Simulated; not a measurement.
**C5H4: trial inputs and their diagnosis**

3 inputs were typed for C5H4. Each is run as it stands; the log then has to tell whether the result can be used.

The runs use an electronic-structure code, Gaussian basis; the settings change from run to run.

## 1. The geometry

The geometry comes from an earlier relaxation with PBE0-D4 in a triple-zeta def2 set; it is a stationary point, not always the lowest conformer.

SMILES `C=C=C1C=C1`, 9 atoms, charge 0, spin multiplicity 1.

Atoms are counted from 1 here; the program's logs count them from 0.

Bond lengths: C1–C2 1.306 Å, C1–H6 1.088 Å, C1–H7 1.088 Å, C2–C3 1.288 Å, C3–C4 1.447 Å, C3–C5 1.447 Å, C4–C5 1.305 Å, C4–H8 1.078 Å, C5–H9 1.078 Å. Angles: C2–C1–H6 121.8°, C2–C1–H7 121.8°, H6–C1–H7 116.4°, C1–C2–C3 180.0°, C2–C3–C4 153.2°, C2–C3–C5 153.2°, C4–C3–C5 53.6°, C3–C4–C5 63.2°, C3–C4–H8 147.5°, C5–C4–H8 149.3°, C3–C5–C4 63.2°, C3–C5–H9 147.5°, C4–C5–H9 149.3°.

## 2. Attempt 1

in.yaml

```yaml
crystal:
  periodic: [true, true, true]
  atoms:
    - {symbol: C, position_ang: [0.209531, 1.286604, -1.715230]}
    - {symbol: C, position_ang: [0.088568, 0.503489, -0.677528]}
    - {symbol: C, position_ang: [-0.030888, -0.268699, 0.346830]}
    - {symbol: C, position_ang: [-0.320211, -1.535826, 0.982236]}
    - {symbol: C, position_ang: [0.019393, -0.548738, 1.765303]}
    - {symbol: H, position_ang: [-0.625881, 1.873011, -2.091303]}
    - {symbol: H, position_ang: [1.151242, 1.387670, -2.250227]}
    - {symbol: H, position_ang: [-0.612476, -2.566342, 0.864007]}
    - {symbol: H, position_ang: [0.209324, -0.177470, 2.759010]}
basis:
  gaussian: {orbitals: def2-mTZVP, nuclear_model: gaussian}
magnetization: {spin_polarized: true, initial_magnetization: 2}
hamiltonian: {xc: {name: B3LYP5}}
output: {forces: true}
```

Launch:

```
> dft run in.yaml --threads 2 --pin off --events-out ev --progress --plain --max-ram 4352MiB
```

Standard output:

```text
Error: YAML parse error: error: line 2 column 3: crystal: missing field `lattice` (a structure is typed as `lattice` and `atoms`, a molecule's as `atoms` in Å alone, or read from a run's directory, `checkpoint`)
 --> <input>:2:3
  |
1 | crystal:
2 |   periodic: [true, true, true]
  |   ^ crystal: missing field `lattice` (a structure is typed as `lattice` and `atoms`, a molecule's as `atoms` in Å alone, or read from a run's directory, `checkpoint`)
3 |   atoms:
4 |     - {symbol: C, position_ang: [0.209531, 1.286604, -1.715230]}
  |
```

It took 0.05 s on 2 threads of Intel Xeon 6975P-C, shared host.

Diagnosis: The program refused the input. The molecule is marked periodic without a cell. It also asks for charge 0 and multiplicity 3, another species or state than the molecule above. Fix: set periodic to false, or give a lattice, and set charge and spin to those of the species named.

## 3. Attempt 2

in.yaml

```yaml
crystal:
  periodic: [false, false, false]
  atoms:
    - {symbol: C, position_ang: [0.388568, 0.553489, -0.377528]}
    - {symbol: C, position_ang: [0.088568, 0.503489, -0.677528]}
    - {symbol: C, position_ang: [-0.030888, -0.268699, 0.346830]}
    - {symbol: C, position_ang: [-0.320211, -1.535826, 0.982236]}
    - {symbol: C, position_ang: [0.019393, -0.548738, 1.765303]}
    - {symbol: H, position_ang: [-0.625881, 1.873011, -2.091303]}
    - {symbol: H, position_ang: [1.151242, 1.387670, -2.250227]}
    - {symbol: H, position_ang: [-0.612476, -2.566342, 0.864007]}
    - {symbol: H, position_ang: [0.209324, -0.177470, 2.759010]}
basis:
  gaussian: {orbitals: x2c-TZVPPall}
magnetization: {spin_polarized: true, initial_magnetization: 0}
hamiltonian: {xc: {name: SVWN5}}
```

Launched as before.

Standard output (excerpt; [...] marks lines left out):

```text
Functional definition: SVWN5
  name "SVWN5"
  cite "Dirac, Proc. Camb. Phil. Soc. 26, 376 (1930) doi:10.1017/S0305004100016108"
  cite "Slater, Phys. Rev. 81, 385 (1951) doi:10.1103/PhysRev.81.385"
  cite "Vosko, Wilk & Nusair, Can. J. Phys. 58, 1200 (1980) doi:10.1139/p80-159"
[...]
1136 factors; their error is unknown
[...]
mean field -4994.78307237 eV, -183.5548923241 hartree, gradient 5.4e-6 eV, S^2 0.108689; 11 other end points of the search recorded, 0 dependent functions left out
reference -4994.78310918 eV, -183.5548936767 hartree; 17, 17 occupied and 194, 194 virtual orbitals, 1136 factors
Total energy: -4994.78310918 eV, -183.5548936767 hartree
Relativity: scalar
```

Wall time 11 s (2 threads of Intel Xeon 6975P-C, shared host); peak memory 0.61 GiB.

Diagnosis: It ended without an error, which proves nothing about the input. One atom was put on top of another. The shortest distance is 0.43 Å (C1–C2), against 1.08 Å in the relaxed molecule. Its energy is no property of the relaxed molecule. Cure: restore the atom's position.

## 4. Attempt 3

in.yaml

```yaml
crystal:
  periodic: [false, false, false]
  atoms:
    - {symbol: C, position_ang: [0.209531, 1.286604, -1.715230]}
    - {symbol: C, position_ang: [0.088568, 0.503489, -0.677528]}
    - {symbol: C, position_ang: [-0.030888, -0.268699, 0.346830]}
    - {symbol: C, position_ang: [-0.320211, -1.535826, 0.982236]}
    - {symbol: C, position_ang: [0.019393, -0.548738, 1.765303]}
    - {symbol: H, position_ang: [-0.625881, 1.873011, -2.091303]}
    - {symbol: H, position_ang: [1.151242, 1.387670, -2.250227]}
    - {symbol: H, position_ang: [-0.612476, -2.566342, 0.864007]}
    - {symbol: H, position_ang: [0.209324, -0.177470, 2.759010]}
basis:
  gaussian: {orbitals: def2-TZVPD, nuclear_model: gaussian}
magnetization: {spin_polarized: true, initial_magnetization: 0}
hamiltonian: {xc: {name: HF}}
correlation: {method: mp2, frozen_orbitals: {C: 0}}
accuracy: high
```

Launched as before.

Standard output:

```text
Functional definition: HF
  name "HF"
  cite "Fock, Z. Phys. 61, 126 (1930) doi:10.1007/BF01340294"
  parent pbe
  exchange = exact_x
  correlation = 0
Error: "frozen_orbitals" has no count for H
```

It took 0.05 s on 2 threads of Intel Xeon 6975P-C, shared host.

Diagnosis: The program refused the input. Frozen orbitals are typed for one element alone, and the program wants a count for each. Cure: leave frozen_orbitals out, or give every element a count that its core really has.

## 5. Summary

| attempt | level | ended | cause | time |
| --- | --- | --- | --- | --- |
| 1 | B3LYP5/def2-mTZVP | refused | the molecule is marked periodic without a cell | 0.05 s |
| 2 | SVWN5/x2c-TZVPPall | converged | one atom was put on top of another | 11 s |
| 3 | MP2/def2-TZVPD | refused | frozen orbitals are typed for one element alone, and the program wants a count for each | 0.05 s |

**Reading.** 2 refused, 1 converged. A refusal costs next to no computing time. The dangerous case is the input that converges on a wrong geometry, charge, spin, basis or grid: often only a look at the input shows it.
